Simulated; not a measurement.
**AlN (triplet): the correlation ladder at distance Al1–N2 = 3.357 Å, 6-31G**

Aim: climb from Hartree-Fock through coupled cluster and multireference methods for AlN (triplet) at one geometry and basis, and see what each rung misses.

Computed with an electronic-structure code, Gaussian basis. Level: 6-31G, core rule «outside noble gas», up to 6 orbitals frozen.

Plan: UHF; CCSD(T) on ROHF; CCSD(T) on UHF; BCCD(T) on ROHF; CISD; CCSDT(Q) on ROHF; CCSDT(Q) on UHF; CISDTQ; CCSDTQ on ROHF; CCSDTQ on UHF; CASSCF and MRCISD+Q, 4 electrons in 4 orbitals; CASSCF and NEVPT2, 4 electrons in 4 orbitals; CASSCF and MRCISD+Q, 8 electrons in 8 orbitals; CASSCF and NEVPT2, 8 electrons in 8 orbitals; Full CI.

19 further runs of the same task are left out: 2 for a known fault of the program, 11 that didn't finish, 6 set aside as unsound or not needed.

## 1. The geometry

The geometry derives from a PBE0/def2-TZVP stationary point (not a proven minimum). One bond is set to the value named and the two fragments are kept rigid.

2 atoms, charge 0, spin multiplicity 3.

Atoms are counted from 1 here; the program's logs count them from 0.

No contacts short enough for the rule that draws bonds.

Coordinates:

```
Al    0.00000    0.00000    0.00000
N     0.00000    0.00000    3.35700
```

In the tables R marks a restricted open-shell determinant and U an unrestricted one; 'pair' is the active space of 4 electrons in 4 orbitals; 'valence' is the active space of 8 electrons in 8 orbitals; energies count from the table's Hartree-Fock row.

## 2. UHF

File in.yaml:

```yaml
crystal:
  periodic: [false, false, false]
  atoms:
    - {symbol: Al, position_ang: [0.000000, 0.000000, 0.000000]}
    - {symbol: N, position_ang: [0.000000, 0.000000, 3.357000]}
basis:
  gaussian: {orbitals: 6-31G}
magnetization: {spin_polarized: true, initial_magnetization: 2}
hamiltonian: {xc: hf}
output: {orbitals: {seedname: orbitals}}
```

Started as:

```sh
$ dft run in.yaml --threads 1 --pin off --events-out ev --progress --plain --max-ram 2393MiB
```

Output:

```text
Functional definition: HF
  name "HF"
  cite "Fock, Z. Phys. 61, 126 (1930) doi:10.1007/BF01340294"
  parent pbe
  exchange = exact_x
  correlation = 0
270 factors; integrals over basis functions are off by at most 2.7e-4 eV
mean field evaluation 1: about -8056.8807 eV, gradient 1.3e1 eV
mean field evaluation 2: about -8056.9014 eV, gradient 1.3e1 eV
mean field evaluation 4: about -8059.5108 eV, gradient 4.6e0 eV
mean field evaluation 8: about -8061.0107 eV, gradient 8.1e-1 eV
mean field evaluation 16: about -8061.0193 eV, gradient 4.7e-6 eV
mean field evaluation 32: about -8061.0605 eV, gradient 2.0e-5 eV
mean field evaluation 64: about -8061.0376 eV, gradient 4.4e-2 eV
mean field evaluation 96: about -8061.0108 eV, gradient 5.0e-1 eV
mean field evaluation 128: about -8056.5009 eV, gradient 6.7e0 eV
mean field evaluation 160: about -8059.1913 eV, gradient 4.5e-1 eV
mean field evaluation 192: about -8061.0193 eV, gradient 5.0e-4 eV
mean field -8061.06054171 eV, -296.2385109248 hartree, gradient 2.8e-6 eV, S^2 3.000836; 3 other end points of the search recorded, 0 dependent functions left out
reference -8061.06054171 eV, -296.2385109248 hartree; 11, 9 occupied and 11, 13 virtual orbitals, 270 factors
Total energy: -8061.06054171 eV, -296.2385109248 hartree
```

It took 0.3 s on 1 thread of Arm Neoverse V1, shared host.

From the report: ⟨S²⟩ of the determinant 3.001 (pure triplet: 2.00). The determinant is far from a pure spin state, so its energy mixes those of several spin states (harmless only where they are near-degenerate, as at dissociation).

## 3. CCSD(T) on ROHF

File in.yaml:

```yaml
crystal:
  periodic: [false, false, false]
  atoms:
    - {symbol: Al, position_ang: [0.000000, 0.000000, 0.000000]}
    - {symbol: N, position_ang: [0.000000, 0.000000, 3.357000]}
basis:
  gaussian: {orbitals: 6-31G}
magnetization: {spin_polarized: false, initial_magnetization: 2}
correlation: {method: ccsd_t, electrons: outside_noble_gas}
```

The command is unchanged.

Output (excerpt; [...] marks lines left out):

```text
Functional definition: HF
  name "HF"
  cite "Fock, Z. Phys. 61, 126 (1930) doi:10.1007/BF01340294"
  parent pbe
[...]
270 factors; integrals over basis functions are off by at most 2.7e-4 eV
[...]
mean field -8058.63441210 eV, -296.1493523061 hartree, gradient 1.7e-6 eV, S^2 2.000000; 24 other end points of the search recorded, 0 dependent functions left out
[...]
determinant -8058.63441210 eV, -296.1493523061 hartree, with singles and doubles -8062.88545187 eV, -296.3055751360 hartree
determinant -8057.57224378 eV, -296.1103183404 hartree, with singles and doubles -8060.46980164 eV, -296.2168016278 hartree
determinant -8057.57144247 eV, -296.1102888925 hartree, with singles and doubles -8061.52859038 eV, -296.2557113960 hartree
determinant -8057.30469134 eV, -296.1004859695 hartree, with singles and doubles -8059.68889299 eV, -296.1881037639 hartree
[...]
determinant -8057.83691626 eV, -296.1200448746 hartree, with singles and doubles -8062.86328054 eV, -296.3047603549 hartree
determinant -8057.83691626 eV, -296.1200448746 hartree, with singles and doubles -8062.86270786 eV, -296.3047393091 hartree
unrestricted determinant -8061.06054171 eV, -296.2385109248 hartree, S^2 3.0008
6 core orbitals not correlated: weight in the atoms' cores, before any rotation towards them, 1.000 or more for the frozen orbitals, at most 0.000 for the correlated occupied ones
reference -8058.63441210 eV, -296.1493523061 hartree; 5, 3 occupied and 11, 13 virtual orbitals, 270 factors
second order -2.72809644 eV of doubles, -0.06304832 eV of singles
cycle   1  -3.15916917 eV  change   -5.4e-1 eV  update   1.5e-1
[...]
cycle  20  -4.22016138 eV  change    5.2e-6 eV  update   7.3e-6
perturbative correction -0.10352615 eV, -0.0038045157 hartree
WARN: these amplitudes may be one of several solutions (largest doubles amplitude 0.29, level shift 1.14 eV)
Total energy: -8062.95809963 eV, -296.3082448920 hartree
```

Wall time 2.5 s (1 thread of Arm Neoverse V1, shared host).

From the report: correlation -4.3237 eV; T1 0.163; largest double amplitude 0.29. The report flags that the cluster equations may have other roots.

## 4. CCSD(T) on UHF

in.yaml: that of step 3 with these lines changed.

```diff
@@ -7,3 +7,3 @@
   gaussian: {orbitals: 6-31G}
-magnetization: {spin_polarized: false, initial_magnetization: 2}
+magnetization: {spin_polarized: true, initial_magnetization: 2}
 correlation: {method: ccsd_t, electrons: outside_noble_gas}
```

Launched as before.

Output (excerpt; [...] marks lines left out):

```text
Functional definition: HF
  name "HF"
  cite "Fock, Z. Phys. 61, 126 (1930) doi:10.1007/BF01340294"
  parent pbe
[...]
270 factors; integrals over basis functions are off by at most 2.7e-4 eV
[...]
mean field -8061.06054171 eV, -296.2385109248 hartree, gradient 1.7e-6 eV, S^2 3.000836; 19 other end points of the search recorded, 0 dependent functions left out
determinant -8061.06054171 eV, -296.2385109248 hartree, with singles and doubles -8062.81909226 eV, -296.3031364655 hartree
determinant -8061.01932188 eV, -296.2369961239 hartree, with singles and doubles -8062.88071427 eV, -296.3054010327 hartree
determinant -8059.18606796 eV, -296.1696252849 hartree, with singles and doubles -8062.01702201 eV, -296.2736609274 hartree
determinant -8059.08853020 eV, -296.1660408386 hartree, with singles and doubles -8061.58196313 eV, -296.2576728083 hartree
[...]
determinant -8057.63169180 eV, -296.1125030148 hartree, with singles and doubles -8060.43595604 eV, -296.2155578248 hartree
determinant -8057.59368325 eV, -296.1111062264 hartree, with singles and doubles -8060.81526509 eV, -296.2294971754 hartree
determinant -8061.06054171 eV, -296.2385109248 hartree, with singles and doubles -8062.81933101 eV, -296.3031452395 hartree
determinant -8061.01932188 eV, -296.2369961239 hartree, with singles and doubles -8062.91550303 eV, -296.3066794959 hartree
6 core orbitals not correlated: weight in the atoms' cores, before any rotation towards them, 1.000 or more for the frozen orbitals, at most 0.000 for the correlated occupied ones
reference -8061.01932188 eV, -296.2369961239 hartree; 5, 3 occupied and 11, 13 virtual orbitals, 270 factors
second order -1.25977123 eV of doubles, -0.00000000 eV of singles
cycle   1  -1.89618106 eV  change    9.0e-8 eV  update   2.7e-6
perturbative correction -0.03269315 eV, -0.0012014512 hartree
Total energy: -8062.94819609 eV, -296.3078809439 hartree
```

It took 2 s on 1 thread of Arm Neoverse V1, shared host.

From the report: ⟨S²⟩ of the determinant 2.931 (pure triplet: 2.00); correlation -1.9289 eV; T1 0.042; largest double amplitude 0.16. The determinant is far from a pure spin state, so its energy mixes those of several spin states (harmless only where they are near-degenerate, as at dissociation).

## 5. BCCD(T) on ROHF

File in.yaml:

```yaml
crystal:
  periodic: [false, false, false]
  atoms:
    - {symbol: Al, position_ang: [0.000000, 0.000000, 0.000000]}
    - {symbol: N, position_ang: [0.000000, 0.000000, 3.357000]}
basis:
  gaussian: {orbitals: 6-31G}
magnetization: {spin_polarized: false, initial_magnetization: 2}
correlation: {method: bccd_t, electrons: outside_noble_gas}
```

The command is unchanged.

Output (excerpt; [...] marks lines left out):

```text
Functional definition: HF
  name "HF"
  cite "Fock, Z. Phys. 61, 126 (1930) doi:10.1007/BF01340294"
  parent pbe
[...]
270 factors; integrals over basis functions are off by at most 2.7e-4 eV
[...]
mean field -8058.63441210 eV, -296.1493523061 hartree, gradient 1.7e-6 eV, S^2 2.000000; 24 other end points of the search recorded, 0 dependent functions left out
[...]
determinant -8058.63441210 eV, -296.1493523061 hartree, with singles and doubles -8062.88545187 eV, -296.3055751360 hartree
determinant -8057.57224378 eV, -296.1103183404 hartree, with singles and doubles -8060.46980164 eV, -296.2168016278 hartree
determinant -8057.57144247 eV, -296.1102888925 hartree, with singles and doubles -8061.52859038 eV, -296.2557113960 hartree
determinant -8057.30469134 eV, -296.1004859695 hartree, with singles and doubles -8059.68889299 eV, -296.1881037639 hartree
[...]
determinant -8057.83691626 eV, -296.1200448746 hartree, with singles and doubles -8062.86328054 eV, -296.3047603549 hartree
determinant -8057.83691626 eV, -296.1200448746 hartree, with singles and doubles -8062.86270786 eV, -296.3047393091 hartree
unrestricted determinant -8061.06054171 eV, -296.2385109248 hartree, S^2 3.0008
6 core orbitals not correlated: weight in the atoms' cores, before any rotation towards them, 1.000 or more for the frozen orbitals, at most 0.000 for the correlated occupied ones
reference -8058.63441210 eV, -296.1493523061 hartree; 5, 3 occupied and 11, 13 virtual orbitals, 270 factors
second order -2.72809644 eV of doubles, -0.06304832 eV of singles
cycle   1  -4.23557687 eV  change   -1.5e-2 eV  update   1.0e-1
[...]
cycle  24  -4.27280002 eV  change    1.4e-6 eV  update   3.0e-6
perturbative correction -0.03876183 eV, -0.0014244711 hartree
WARN: these amplitudes may be one of several solutions (largest doubles amplitude 0.16, level shift 1.14 eV)
Total energy: -8062.94597395 eV, -296.3077992817 hartree
```

Wall time 2.6 s (1 thread of Arm Neoverse V1, shared host).

From the report: correlation -4.3116 eV; largest double amplitude 0.16. The report flags that the cluster equations may have other roots.

## 6. CISD

in.yaml: that of step 5 with these lines changed.

```diff
@@ -8,2 +8,2 @@
 magnetization: {spin_polarized: false, initial_magnetization: 2}
-correlation: {method: bccd_t, electrons: outside_noble_gas}
+correlation: {active_space: {ras: {orbitals: [3, 2, 11], electrons: 8, max_holes: 2, max_particles: 2}, fixed_orbitals: true}}
```

The command is unchanged.

Output (excerpt; [...] marks lines left out):

```text
Functional definition: HF
  name "HF"
  cite "Fock, Z. Phys. 61, 126 (1930) doi:10.1007/BF01340294"
  parent pbe
[...]
270 factors; integrals over basis functions are off by at most 2.7e-4 eV
[...]
mean field -8058.63441210 eV, -296.1493523061 hartree, gradient 1.7e-6 eV, S^2 2.000000; 19 other end points of the search recorded, 0 dependent functions left out
reference -8058.63441210 eV, -296.1493523061 hartree; 11, 9 occupied and 11, 13 virtual orbitals, 270 factors
state -8062.32201437 eV, -296.2848691900 hartree
Total energy: -8062.32201437 eV, -296.2848691900 hartree
```

Run time: 1.1 s. Hardware: 1 thread of Arm Neoverse V1, shared host.

From the report: 2,750 determinants.

## 7. CCSDT(Q) on ROHF

in.yaml: that of step 6 with these lines changed.

```diff
@@ -8,2 +8,2 @@
 magnetization: {spin_polarized: false, initial_magnetization: 2}
-correlation: {active_space: {ras: {orbitals: [3, 2, 11], electrons: 8, max_holes: 2, max_particles: 2}, fixed_orbitals: true}}
+correlation: {method: ccsdt_q, electrons: outside_noble_gas}
```

The command is unchanged.

Output (excerpt; [...] marks lines left out):

```text
Functional definition: HF
  name "HF"
  cite "Fock, Z. Phys. 61, 126 (1930) doi:10.1007/BF01340294"
  parent pbe
[...]
446 factors; integrals over basis functions are off by at most 3.3e-8 eV
[...]
mean field -8058.63443301 eV, -296.1493530746 hartree, gradient 1.6e-6 eV, S^2 2.000000; 25 other end points of the search recorded, 0 dependent functions left out
[...]
determinant -8058.63443301 eV, -296.1493530746 hartree, with singles and doubles -8062.88548433 eV, -296.3055763289 hartree
determinant -8057.57231659 eV, -296.1103210159 hartree, with singles and doubles -8060.46987150 eV, -296.2168041949 hartree
determinant -8057.57147926 eV, -296.1102902445 hartree, with singles and doubles -8061.52854449 eV, -296.2557097097 hartree
determinant -8057.30477146 eV, -296.1004889138 hartree, with singles and doubles -8059.68897720 eV, -296.1881068587 hartree
[...]
determinant -8056.28048621 eV, -296.0628471252 hartree, with singles and doubles -8059.31276645 eV, -296.1742813685 hartree
determinant -8058.63443301 eV, -296.1493530746 hartree, with singles and doubles -8062.85459944 eV, -296.3044413302 hartree
[...]
unrestricted determinant -8061.06057687 eV, -296.2385122167 hartree, S^2 3.0008
6 core orbitals not correlated: weight in the atoms' cores, before any rotation towards them, 1.000 or more for the frozen orbitals, at most 0.000 for the correlated occupied ones
reference -8058.63443301 eV, -296.1493530746 hartree; 5, 3 occupied and 11, 13 virtual orbitals, 446 factors
second order -2.72813426 eV of doubles, -0.06304546 eV of singles
cycle   1  -3.15917702 eV  change   -5.4e-1 eV  update   1.5e-1
[...]
cycle  39  -4.34383333 eV  change    1.2e-7 eV  update   3.7e-7
perturbative correction -0.01057175 eV, -0.0003885047 hartree
WARN: these amplitudes may be one of several solutions (largest doubles amplitude 0.40, level shift 1.14 eV)
Total energy: -8062.98883810 eV, -296.3093745100 hartree
```

Wall time 5.5 s (1 thread of Arm Neoverse V1, shared host).

From the report: correlation -4.3544 eV; T1 0.129; largest double amplitude 0.40. The report flags that the cluster equations may have other roots.

## 8. CCSDT(Q) on UHF

in.yaml: that of step 7 with these lines changed.

```diff
@@ -7,3 +7,3 @@
   gaussian: {orbitals: 6-31G}
-magnetization: {spin_polarized: false, initial_magnetization: 2}
+magnetization: {spin_polarized: true, initial_magnetization: 2}
 correlation: {method: ccsdt_q, electrons: outside_noble_gas}
```

Same command.

Output (excerpt; [...] marks lines left out):

```text
Functional definition: HF
  name "HF"
  cite "Fock, Z. Phys. 61, 126 (1930) doi:10.1007/BF01340294"
  parent pbe
[...]
446 factors; integrals over basis functions are off by at most 3.3e-8 eV
[...]
mean field -8061.06057687 eV, -296.2385122167 hartree, gradient 2.7e-8 eV, S^2 3.000833; 20 other end points of the search recorded, 0 dependent functions left out
determinant -8061.06057687 eV, -296.2385122167 hartree, with singles and doubles -8062.81912901 eV, -296.3031378161 hartree
determinant -8061.01935781 eV, -296.2369974445 hartree, with singles and doubles -8062.88074603 eV, -296.3054021998 hartree
determinant -8059.18615057 eV, -296.1696283210 hartree, with singles and doubles -8062.01707646 eV, -296.2736629285 hartree
determinant -8059.08860816 eV, -296.1660437035 hartree, with singles and doubles -8061.58205068 eV, -296.2576760259 hartree
[...]
determinant -8057.59373753 eV, -296.1111082212 hartree, with singles and doubles -8060.81536287 eV, -296.2295007687 hartree
determinant -8061.06057687 eV, -296.2385122167 hartree, with singles and doubles -8062.81936617 eV, -296.3031465313 hartree
determinant -8061.01935781 eV, -296.2369974445 hartree, with singles and doubles -8062.91552468 eV, -296.3066802915 hartree
6 core orbitals not correlated: weight in the atoms' cores, before any rotation towards them, 1.000 or more for the frozen orbitals, at most 0.000 for the correlated occupied ones
reference -8061.01935781 eV, -296.2369974445 hartree; 5, 3 occupied and 11, 13 virtual orbitals, 446 factors
second order -1.25977881 eV of doubles, -0.00000000 eV of singles
cycle   1  -1.60180433 eV  change   -3.4e-1 eV  update   6.7e-2
[...]
cycle  44  -1.96643344 eV  change   -2.3e-7 eV  update   1.7e-7
perturbative correction -0.00354756 eV, -0.0001303705 hartree
Total energy: -8062.98933882 eV, -296.3093929111 hartree
```

It took 4.9 s on 1 thread of Arm Neoverse V1, shared host.

From the report: ⟨S²⟩ of the determinant 2.931 (pure triplet: 2.00); correlation -1.9700 eV; T1 0.060; largest double amplitude 0.28. The determinant is far from a pure spin state, so its energy mixes those of several spin states (harmless only where they are near-degenerate, as at dissociation).

## 9. CISDTQ

File in.yaml:

```yaml
crystal:
  periodic: [false, false, false]
  atoms:
    - {symbol: Al, position_ang: [0.000000, 0.000000, 0.000000]}
    - {symbol: N, position_ang: [0.000000, 0.000000, 3.357000]}
basis:
  gaussian: {orbitals: 6-31G}
magnetization: {spin_polarized: false, initial_magnetization: 2}
correlation: {active_space: {ras: {orbitals: [3, 2, 11], electrons: 8, max_holes: 4, max_particles: 4}, fixed_orbitals: true}}
```

Same command.

Output (excerpt; [...] marks lines left out):

```text
Functional definition: HF
  name "HF"
  cite "Fock, Z. Phys. 61, 126 (1930) doi:10.1007/BF01340294"
  parent pbe
[...]
270 factors; integrals over basis functions are off by at most 2.7e-4 eV
[...]
mean field -8058.63441210 eV, -296.1493523061 hartree, gradient 1.7e-6 eV, S^2 2.000000; 19 other end points of the search recorded, 0 dependent functions left out
reference -8058.63441210 eV, -296.1493523061 hartree; 11, 9 occupied and 11, 13 virtual orbitals, 270 factors
state -8062.96431590 eV, -296.3084733359 hartree
Total energy: -8062.96431590 eV, -296.3084733359 hartree
```

It took 4.3 s on 1 thread of Arm Neoverse V1, shared host.

From the report: 142,604 determinants.

## 10. CCSDTQ on ROHF

in.yaml: that of step 9 with these lines changed.

```diff
@@ -8,2 +8,2 @@
 magnetization: {spin_polarized: false, initial_magnetization: 2}
-correlation: {active_space: {ras: {orbitals: [3, 2, 11], electrons: 8, max_holes: 4, max_particles: 4}, fixed_orbitals: true}}
+correlation: {method: ccsdtq, electrons: outside_noble_gas}
```

Same command.

Output (excerpt; [...] marks lines left out):

```text
Functional definition: HF
  name "HF"
  cite "Fock, Z. Phys. 61, 126 (1930) doi:10.1007/BF01340294"
  parent pbe
[...]
446 factors; integrals over basis functions are off by at most 3.3e-8 eV
[...]
mean field -8058.63443301 eV, -296.1493530746 hartree, gradient 1.6e-6 eV, S^2 2.000000; 25 other end points of the search recorded, 0 dependent functions left out
[...]
determinant -8058.63443301 eV, -296.1493530746 hartree, with singles and doubles -8062.88548433 eV, -296.3055763289 hartree
determinant -8057.57231659 eV, -296.1103210159 hartree, with singles and doubles -8060.46987150 eV, -296.2168041949 hartree
determinant -8057.57147926 eV, -296.1102902445 hartree, with singles and doubles -8061.52854449 eV, -296.2557097097 hartree
determinant -8057.30477146 eV, -296.1004889138 hartree, with singles and doubles -8059.68897720 eV, -296.1881068587 hartree
[...]
determinant -8056.83461661 eV, -296.0832110416 hartree, with singles and doubles -8059.30207796 eV, -296.1738885738 hartree
determinant -8056.28048621 eV, -296.0628471252 hartree, with singles and doubles -8059.31276645 eV, -296.1742813685 hartree
determinant -8058.63443301 eV, -296.1493530746 hartree, with singles and doubles -8062.85459944 eV, -296.3044413302 hartree
[...]
unrestricted determinant -8061.06057687 eV, -296.2385122167 hartree, S^2 3.0008
6 core orbitals not correlated: weight in the atoms' cores, before any rotation towards them, 1.000 or more for the frozen orbitals, at most 0.000 for the correlated occupied ones
reference -8058.63443301 eV, -296.1493530746 hartree; 5, 3 occupied and 11, 13 virtual orbitals, 446 factors
second order -2.72813426 eV of doubles, -0.06304546 eV of singles
cycle   1  -3.15917702 eV  change   -5.4e-1 eV  update   1.5e-1
[...]
cycle   3  -4.35381260 eV  change   -1.0e-7 eV  update   5.9e-7
WARN: these amplitudes may be one of several solutions (largest doubles amplitude 0.40, level shift 1.14 eV)
Total energy: -8062.98824561 eV, -296.3093527366 hartree
```

It took 42 s on 1 thread of Arm Neoverse V1, shared host.

From the report: correlation -4.3538 eV; T1 0.128; largest double amplitude 0.40. The report flags that the cluster equations may have other roots.

[end of part 1 of 2]
